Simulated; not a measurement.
# SiH5 (doublet): trial inputs and their diagnosis at distance Si1–H5 along a hydrogen transfer = 1.528 Å

2 inputs are run for SiH5 (doublet) as typed; the log has to tell whether the result can be used and what must change.

Computed with an electronic-structure code, Gaussian basis. Level: the settings change from run to run.

11 further runs of the same task are left out: 1 for a mislabelled method, 8 that didn't finish, 2 set aside as unsound or not needed.

## 1. What is computed

The geometry derives from fragments relaxed apart (PBE0/def2-TZVP) and kept rigid, so it is no stationary point. A hydrogen atom is moved between rigid fragments.

6 atoms, charge 0, spin multiplicity 2.

Atoms are counted from 1 here; the program's logs count them from 0.

Bond lengths: Si1–H2 1.485 Å, Si1–H3 1.485 Å, Si1–H4 1.485 Å, Si1–H5 1.528 Å. Angles: H2–Si1–H3 109.5°, H2–Si1–H4 109.5°, H2–Si1–H5 109.5°, H3–Si1–H4 109.5°, H3–Si1–H5 109.5°, H4–Si1–H5 109.5°.

## 2. Attempt 1

Input file in.yaml:

```yaml
crystal:
  periodic: [false, false, false]
  atoms:
    - {symbol: Si, position_ang: [-0.078303, 0.000000, 0.000000]}
    - {symbol: H, position_ang: [-0.573175, 1.399708, 0.000000]}
    - {symbol: H, position_ang: [-0.573175, -0.699854, 1.212183]}
    - {symbol: H, position_ang: [-0.573175, -0.699854, -1.212183]}
    - {symbol: H, position_ang: [1.449697, 0.000000, 0.000000]}
    - {symbol: H, position_ang: [2.451697, 0.000000, 0.000000]}
basis:
  gaussian: {orbitals: cc-pVDZ}
magnetization: {spin_polarized: true, initial_magnetization: 9}
correlation: {method: ccsd, electrons: outside_noble_gas}
output: {forces: true}
```

Started as:

```console
$ dft run in.yaml --threads 1 --pin off --events-out ev --progress --plain --max-ram 2393MiB
```

Standard output (excerpt; [...] marks lines left out):

```text
Functional definition: HF
  name "HF"
  cite "Fock, Z. Phys. 61, 126 (1930) doi:10.1007/BF01340294"
  parent pbe
[...]
397 factors; integrals over basis functions are off by at most 1.1e-3 eV
[...]
a density is far from that of the atoms, so the factors are made again for it
445 factors; integrals over basis functions are off by at most 1.1e-3 eV
[...]
mean field -7903.26136893 eV, -290.4394982853 hartree, gradient 2.7e-6 eV, S^2 24.750007; 1 other end points of the search recorded, 0 dependent functions left out
5 core orbitals not correlated: weight in the atoms' cores, before any rotation towards them, 1.000 or more for the frozen orbitals, at most 0.000 for the correlated occupied ones
reference -7903.26136893 eV, -290.4394982853 hartree; 9, 0 occupied and 29, 38 virtual orbitals, 445 factors
second order -0.91215400 eV of doubles, -0.00000000 eV of singles
cycle   1  -1.11671021 eV  change   -2.0e-1 eV  update   3.6e-2
[...]
cycle   8  -1.19773100 eV  change    1.3e-7 eV  update   1.4e-6
[...]
Total energy: -7904.45909993 eV, -290.4835140878 hartree
Atom 0 at    -0.078303     0.000000     0.000000 Å, force     2.837679    -0.000006    -0.000000 eV/Å
Atom 1 at    -0.573175     1.399708     0.000000 Å, force    -3.446746     9.182234    -0.000000 eV/Å
Atom 2 at    -0.573175    -0.699854     1.212183 Å, force    -3.446743    -4.591114     7.952044 eV/Å
Atom 3 at    -0.573175    -0.699854    -1.212183 Å, force    -3.446743    -4.591114    -7.952044 eV/Å
Atom 4 at     1.449697     0.000000     0.000000 Å, force     0.255392    -0.000001     0.000000 eV/Å
Atom 5 at     2.451697     0.000000     0.000000 Å, force     7.247162     0.000000    -0.000000 eV/Å
Dipole moment:     0.046089     0.000000    -0.000000 e Å
```

Run time: 2.6 s. Hardware: 1 thread of Arm Neoverse N1, shared host.

Diagnosis: The run converged, which proves nothing about the input. Far too many unpaired electrons are asked for. Its energy belongs to the state of multiplicity 10, not to the doublet that was meant. Fix: set initial_magnetization to that of the wanted state.

## 3. Attempt 2

Input file in.yaml:

```yaml
crystal:
  periodic: [false, false, false]
  atoms:
    - {symbol: Si, position_ang: [-0.078303, 0.000000, 0.000000]}
    - {symbol: H, position_ang: [-0.573175, 1.399708, 0.000000]}
    - {symbol: H, position_ang: [-0.573175, -0.699854, 1.212183]}
    - {symbol: H, position_ang: [-0.573175, -0.699854, -1.212183]}
    - {symbol: H, position_ang: [1.449697, 0.000000, 0.000000]}
    - {symbol: H, position_ang: [2.451697, 0.000000, 0.000000]}
basis:
  gaussian: {orbitals: cc-pVDZ}
magnetization: {spin_polarized: false, initial_magnetization: 1}
correlation: {method: fic_mrcisd_q, electrons: outside_noble_gas, active_space: {window: {electrons: 3, orbitals: 3}, states: [{multiplicity: 2, weights: []}]}}
accuracy: high
```

Launched as before.

Standard output:

```text
Error: set 0 has no weights, but each of its states needs one positive weight
```

It took 0.03 s on 1 thread of Arm Neoverse N1, shared host.

**Diagnosis.** The run was refused. The list of states asked for (weights, spin or count) can't be met. Fix: mend what the message names.

## 4. Summary

```
attempt                  level      ended                                                               cause    time
      1    CCSD on UHF/cc-pVDZ  converged                       far too many unpaired electrons are asked for   2.6 s
      2  MRCISD+Q(3,3)/cc-pVDZ    refused  the list of states asked for (weights, spin or count) can't be met  0.03 s
```

1 converged, 1 refused. The input that converges on a wrong geometry or spin is the dangerous one: no error points at it, so geometry and ⟨S²⟩ have to be checked.
